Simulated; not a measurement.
# PS₂+ (triplet): correlated methods under varied settings

What do other methods and options give for PS₂+ (triplet) at this geometry, and how long do they take?

Computed with an electronic-structure code, Gaussian basis. Level: the settings change from run to run.

18 further runs of the same task are left out: 5 that didn't finish, 13 set aside as unsound or not needed. Runs told in other sessions of the task aren't counted.

## Step 1: The geometry

The geometry is a PBE0/def2-TZVP stationary point (not a proven minimum) of the parent state, kept for this charge and spin.

3 atoms, charge 1, spin multiplicity 3.

Atoms are counted from 1 here; the program's logs count them from 0.

Bond lengths: S1–P2 1.911 Å, P2–S3 1.911 Å. Angles: S1–P2–S3 132.6°.

## Step 2: CCSD(T) on UHF/cc-pVDZ

The input, in.yaml:

```yaml
crystal:
  periodic: [false, false, false]
  atoms:
    - {symbol: S, position_ang: [0.000000, -0.250020, 1.750402]}
    - {symbol: P, position_ang: [0.000000, 0.517658, 0.000000]}
    - {symbol: S, position_ang: [0.000000, -0.250020, -1.750402]}
basis:
  gaussian: {orbitals: cc-pVDZ, fitting: {mean_field: def2-universal-jkfit}}
total_charge: 1
magnetization: {spin_polarized: true, initial_magnetization: 2}
correlation: {method: ccsd_t, electrons: outside_noble_gas}
output: {forces: true}
```

On the command line:

```bash
$ dft run in.yaml --threads 1 --pin off --events-out ev --progress --plain --max-ram 2393MiB
```

Output, shortened:

```text
Functional definition: HF
  name "HF"
  cite "Fock, Z. Phys. 61, 126 (1930) doi:10.1007/BF01340294"
  parent pbe
[...]
384 factors; integrals over basis functions are off by at most 7.1e-3 eV
[...]
mean field -30897.88856901 eV, -1135.4764615701 hartree, gradient 2.6e-6 eV, S^2 2.043238; 14 other end points of the search recorded, 0 dependent functions left out
determinant -30897.88856901 eV, -1135.4764615701 hartree, with singles and doubles -30907.82320518 eV, -1135.8415527155 hartree
determinant -30897.62282300 eV, -1135.4666955843 hartree, with singles and doubles -30907.46765075 eV, -1135.8284863309 hartree
determinant -30896.95669441 eV, -1135.4422158100 hartree, with singles and doubles -30907.17682632 eV, -1135.8177987304 hartree
determinant -30895.67532135 eV, -1135.3951262188 hartree, with singles and doubles -30905.64112246 eV, -1135.7613626544 hartree
determinant -30895.64338752 eV, -1135.3939526721 hartree, with singles and doubles -30905.38734300 eV, -1135.7520364314 hartree
determinant -30895.18121400 eV, -1135.3769681087 hartree, with singles and doubles -30905.46765788 eV, -1135.7549879485 hartree
determinant -30894.64429757 eV, -1135.3572367937 hartree, with singles and doubles -30904.01092454 eV, -1135.7014539859 hartree
determinant -30894.53406736 eV, -1135.3531859081 hartree, with singles and doubles -30905.21604538 eV, -1135.7457413599 hartree
determinant -30894.51185057 eV, -1135.3523694562 hartree, with singles and doubles -30903.35802723 eV, -1135.6774604522 hartree
determinant -30897.88856901 eV, -1135.4764615701 hartree, with singles and doubles -30907.82695770 eV, -1135.8416906178 hartree
determinant -30897.62282300 eV, -1135.4666955843 hartree, with singles and doubles -30907.47570684 eV, -1135.8287823869 hartree
15 core orbitals not correlated: weight in the atoms' cores, before any rotation towards them, 1.000 or more for the frozen orbitals, at most 0.000 for the correlated occupied ones
reference -30897.88856901 eV, -1135.4764615701 hartree; 9, 7 occupied and 30, 32 virtual orbitals, 384 factors
second order -8.79863224 eV of doubles, -0.00000000 eV of singles
cycle   1  -9.93839142 eV  change   -2.7e-6 eV  update   3.9e-6
[...]
cycle   7  -9.93839117 eV  change    1.4e-8 eV  update   4.8e-8
perturbative correction -0.49834559 eV, -0.0183138627 hartree
[...]
Total energy: -30908.32530577 eV, -1135.8600045717 hartree
Atom 0 at     0.000000    -0.250020     1.750402 Å, force    -0.000000    -1.425272     1.752228 eV/Å
Atom 1 at     0.000000     0.517658     0.000000 Å, force    -0.000000     2.850544     0.000000 eV/Å
Atom 2 at     0.000000    -0.250020    -1.750402 Å, force     0.000000    -1.425272    -1.752228 eV/Å
Dipole moment:     0.000000    -0.000747    -0.000000 e Å
```

Wall time 18 s (1 thread of Arm Neoverse V1, shared host).

From the report: ⟨S²⟩ of the determinant 2.043 (pure triplet: 2.00); correlation -10.4367 eV; T1 0.040; largest double amplitude 0.08.

## Step 3: CASSCF(6,6)/6-31G

The input, in.yaml:

```yaml
crystal:
  periodic: [false, false, false]
  atoms:
    - {symbol: S, position_ang: [0.000000, -0.250020, 1.750402]}
    - {symbol: P, position_ang: [0.000000, 0.517658, 0.000000]}
    - {symbol: S, position_ang: [0.000000, -0.250020, -1.750402]}
basis:
  gaussian: {orbitals: 6-31G}
total_charge: 1
magnetization: {spin_polarized: false, initial_magnetization: 2}
correlation: {active_space: {window: {electrons: 6, orbitals: 6}}}
```

Launched as before.

Output:

```text
Functional definition: HF
  name "HF"
  cite "Fock, Z. Phys. 61, 126 (1930) doi:10.1007/BF01340294"
  parent pbe
  exchange = exact_x
  correlation = 0
426 factors; integrals over basis functions are off by at most 9.0e-5 eV
mean field evaluation 1: about -30890.5465 eV, gradient 1.4e1 eV
mean field evaluation 2: about -30890.5595 eV, gradient 1.4e1 eV
mean field evaluation 4: about -30891.8617 eV, gradient 1.9e0 eV
mean field evaluation 8: about -30892.0332 eV, gradient 2.0e-4 eV
mean field evaluation 16: about -30892.0261 eV, gradient 3.4e-1 eV
mean field evaluation 32: about -30891.3644 eV, gradient 5.8e-2 eV
mean field -30892.03261034 eV, -1135.2612590583 hartree, gradient 1.4e-6 eV, S^2 2.000000; 5 other end points of the search recorded, 0 dependent functions left out
reference -30892.03261034 eV, -1135.2612590583 hartree; 24, 22 occupied and 15, 17 virtual orbitals, 426 factors
state -30893.15255411 eV, -1135.3024162325 hartree
Total energy: -30893.15255411 eV, -1135.3024162325 hartree
```

Wall time 4.8 s (1 thread of Arm Neoverse V1, shared host).

From the report: 400 determinants; active occupations 1.96, 1.94, 1.00, 1.00, 0.06, 0.04.

## Step 4: CCSD on ROHF/6-31G*

Changes to in.yaml since step 3:

```diff
@@ -7,5 +7,5 @@
 basis:
-  gaussian: {orbitals: 6-31G}
+  gaussian: {orbitals: "6-31G*"}
 total_charge: 1
 magnetization: {spin_polarized: false, initial_magnetization: 2}
-correlation: {active_space: {window: {electrons: 6, orbitals: 6}}}
+correlation: {method: ccsd, electrons: valence}
```

Same command.

Output, shortened:

```text
Functional definition: HF
  name "HF"
  cite "Fock, Z. Phys. 61, 126 (1930) doi:10.1007/BF01340294"
  parent pbe
[...]
501 factors; integrals over basis functions are off by at most 6.8e-4 eV
[...]
mean field -30895.78161189 eV, -1135.3990323242 hartree, gradient 3.7e-6 eV, S^2 2.000000; 12 other end points of the search recorded, 0 dependent functions left out
[...]
determinant -30895.78161189 eV, -1135.3990323242 hartree, with singles and doubles -30905.62751831 eV, -1135.7608627110 hartree
determinant -30894.92646054 eV, -1135.3676060916 hartree, with singles and doubles -30905.29590230 eV, -1135.7486760476 hartree
determinant -30893.21563268 eV, -1135.3047343273 hartree, with singles and doubles -30903.34342893 eV, -1135.6769239747 hartree
determinant -30892.84350429 eV, -1135.2910588611 hartree, with singles and doubles -30903.21325452 eV, -1135.6721401534 hartree
[...]
determinant -30892.47434227 eV, -1135.2774924073 hartree, with singles and doubles -30903.03563097 eV, -1135.6656126083 hartree
determinant -30895.78161189 eV, -1135.3990323242 hartree, with singles and doubles -30905.63140201 eV, -1135.7610054345 hartree
determinant -30894.92646054 eV, -1135.3676060916 hartree, with singles and doubles -30905.29595296 eV, -1135.7486779094 hartree
15 core orbitals not correlated: weight in the atoms' cores, before any rotation towards them, 1.000 or more for the frozen orbitals, at most 0.000 for the correlated occupied ones
reference -30895.78161189 eV, -1135.3990323242 hartree; 9, 7 occupied and 33, 35 virtual orbitals, 501 factors
second order -8.54120102 eV of doubles, -0.16565079 eV of singles
cycle   1  -9.84979362 eV  change   -3.5e-6 eV  update   3.6e-6
WARN: the results are in doubt because among natural orbitals full CI differs from the method by -0.087 eV
Total energy: -30905.63140551 eV, -1135.7610055633 hartree
In doubt: among natural orbitals full CI differs from the method by -0.087 eV
```

It took 13 s on 1 thread of Arm Neoverse V1, shared host.

From the report: correlation -9.8498 eV; T1 0.049; largest double amplitude 0.09. The program marks this result as in doubt; its last lines say why.

## Step 5: BCCD(T) on UHF/cc-pVDZ

The input, in.yaml:

```yaml
crystal:
  periodic: [false, false, false]
  atoms:
    - {symbol: S, position_ang: [0.000000, -0.250020, 1.750402]}
    - {symbol: P, position_ang: [0.000000, 0.517658, 0.000000]}
    - {symbol: S, position_ang: [0.000000, -0.250020, -1.750402]}
basis:
  gaussian: {orbitals: cc-pVDZ, fitting: {mean_field: def2-universal-jkfit}}
total_charge: 1
magnetization: {spin_polarized: true, initial_magnetization: 2}
correlation: {method: bccd_t, electrons: outside_noble_gas}
accuracy: high
```

Launched as before.

Output, shortened:

```text
Functional definition: HF
  name "HF"
  cite "Fock, Z. Phys. 61, 126 (1930) doi:10.1007/BF01340294"
  parent pbe
[...]
384 factors; integrals over basis functions are off by at most 7.1e-3 eV
[...]
mean field -30897.88856885 eV, -1135.4764615643 hartree, gradient 1.9e-8 eV, S^2 2.043238; 14 other end points of the search recorded, 0 dependent functions left out
determinant -30897.88856885 eV, -1135.4764615643 hartree, with singles and doubles -30907.82320508 eV, -1135.8415527115 hartree
determinant -30897.62282282 eV, -1135.4666955777 hartree, with singles and doubles -30907.46765057 eV, -1135.8284863243 hartree
determinant -30896.95669422 eV, -1135.4422158030 hartree, with singles and doubles -30907.17682899 eV, -1135.8177988286 hartree
determinant -30895.67532130 eV, -1135.3951262168 hartree, with singles and doubles -30905.64112246 eV, -1135.7613626545 hartree
[...]
determinant -30894.51185039 eV, -1135.3523694494 hartree, with singles and doubles -30903.35802712 eV, -1135.6774604482 hartree
determinant -30897.88856885 eV, -1135.4764615643 hartree, with singles and doubles -30907.82695754 eV, -1135.8416906121 hartree
determinant -30897.62282282 eV, -1135.4666955777 hartree, with singles and doubles -30907.47570667 eV, -1135.8287823808 hartree
15 core orbitals not correlated: weight in the atoms' cores, before any rotation towards them, 1.000 or more for the frozen orbitals, at most 0.000 for the correlated occupied ones
reference -30897.88856885 eV, -1135.4764615643 hartree; 9, 7 occupied and 30, 32 virtual orbitals, 384 factors
second order -8.79863222 eV of doubles, -0.00000000 eV of singles
cycle   1  -9.87016441 eV  change    6.8e-2 eV  update   2.2e-2
[...]
cycle  24  -9.88170441 eV  change  -1.3e-10 eV  update   1.5e-9
perturbative correction -0.56281217 eV, -0.0206829659 hartree
Total energy: -30908.33308544 eV, -1135.8602904692 hartree
```

Wall time 15 s (1 thread of Arm Neoverse V1, shared host).

From the report: ⟨S²⟩ of the determinant 2.043 (pure triplet: 2.00); correlation -10.4445 eV; largest double amplitude 0.08.

## Step 6: CCSD(T) on UHF/6-31++G**

The input, in.yaml:

```yaml
crystal:
  periodic: [false, false, false]
  atoms:
    - {symbol: S, position_ang: [0.000000, -0.250020, 1.750402]}
    - {symbol: P, position_ang: [0.000000, 0.517658, 0.000000]}
    - {symbol: S, position_ang: [0.000000, -0.250020, -1.750402]}
basis:
  gaussian: {orbitals: "6-31++G**"}
total_charge: 1
magnetization: {spin_polarized: true, initial_magnetization: 2}
correlation: {method: ccsd_t, electrons: valence}
output: {forces: true}
```

The command is unchanged.

Output, shortened:

```text
Functional definition: HF
  name "HF"
  cite "Fock, Z. Phys. 61, 126 (1930) doi:10.1007/BF01340294"
  parent pbe
[...]
582 factors; integrals over basis functions are off by at most 6.6e-4 eV
[...]
mean field -30896.11767008 eV, -1135.4113822346 hartree, gradient 1.8e-6 eV, S^2 2.039997; 14 other end points of the search recorded, 0 dependent functions left out
determinant -30896.11767008 eV, -1135.4113822346 hartree, with singles and doubles -30905.73879183 eV, -1135.7649519377 hartree
determinant -30895.91930657 eV, -1135.4040925102 hartree, with singles and doubles -30905.44368494 eV, -1135.7541069592 hartree
determinant -30895.27750382 eV, -1135.3805066943 hartree, with singles and doubles -30905.07366335 eV, -1135.7405089170 hartree
determinant -30894.10379025 eV, -1135.3373735158 hartree, with singles and doubles -30903.73713090 eV, -1135.6913922552 hartree
[...]
15 core orbitals not correlated: weight in the atoms' cores, before any rotation towards them, 1.000 or more for the frozen orbitals, at most 0.000 for the correlated occupied ones
reference -30896.11767008 eV, -1135.4113822346 hartree; 9, 7 occupied and 45, 47 virtual orbitals, 582 factors
second order -8.44831964 eV of doubles, -0.00000000 eV of singles
cycle   1  -9.63568443 eV  change   -2.0e-6 eV  update   2.7e-6
[...]
cycle   7  -9.63568351 eV  change   -2.3e-8 eV  update   4.8e-8
perturbative correction -0.50990861 eV, -0.0187387958 hartree
[...]
Total energy: -30906.26326220 eV, -1135.7842258683 hartree
Atom 0 at     0.000000    -0.250020     1.750402 Å, force    -0.000000    -1.224917     1.301317 eV/Å
Atom 1 at     0.000000     0.517658     0.000000 Å, force     0.000000     2.449835    -0.000000 eV/Å
Atom 2 at     0.000000    -0.250020    -1.750402 Å, force    -0.000000    -1.224918    -1.301317 eV/Å
Dipole moment:    -0.000000    -0.012745     0.000000 e Å
```

Wall time 41 s (1 thread of Arm Neoverse V1, shared host); peak memory 0.29 GiB.

From the report: ⟨S²⟩ of the determinant 2.040 (pure triplet: 2.00); correlation -10.1456 eV; T1 0.042; largest double amplitude 0.09.

## Step 7: All runs side by side

Where basis and cores are those of an earlier UCCSDT(Q)/cc-pVDZ run (-30908.4483 eV), and the records show the same count of frozen orbitals and kind of state, the miss against it is given; a blank cell means that this couldn't be shown. † marks a result that the program doubts.

| level | correlated | functions | energy (eV) | from UCCSDT(Q) (meV) | time |
| --- | --- | --- | --- | --- | --- |
| CCSD(T) on UHF/cc-pVDZ | outside noble gas | 54 | -30908.3253 | 123.0 | 18 s |
| CASSCF(6,6)/6-31G |  | 39 | -30893.1526 |  | 4.8 s |
| CCSD on ROHF/6-31G* † | valence | 57 | -30905.6314 |  | 13 s |
| BCCD(T) on UHF/cc-pVDZ | outside noble gas | 54 | -30908.3331 | 115.2 | 15 s |
| CCSD(T) on UHF/6-31++G** | valence | 69 | -30906.2633 |  | 41 s |

## Step 8: Outcome

| quantity | value |
| --- | --- |
| runs | 5 |
| quickest | CASSCF(6,6)/6-31G, 4.8 s |
| slowest | CCSD(T) on UHF/6-31++G**, 41 s |

In words: Total energies in different bases, with other cores or another treatment of relativity can't be set against each other. CCSD(T) on UHF/6-31++G** took 9 times as long as CASSCF(6,6)/6-31G; the jobs differ in more than the method. Among the correlated runs with a miss given, it spans +115 to +123 meV.
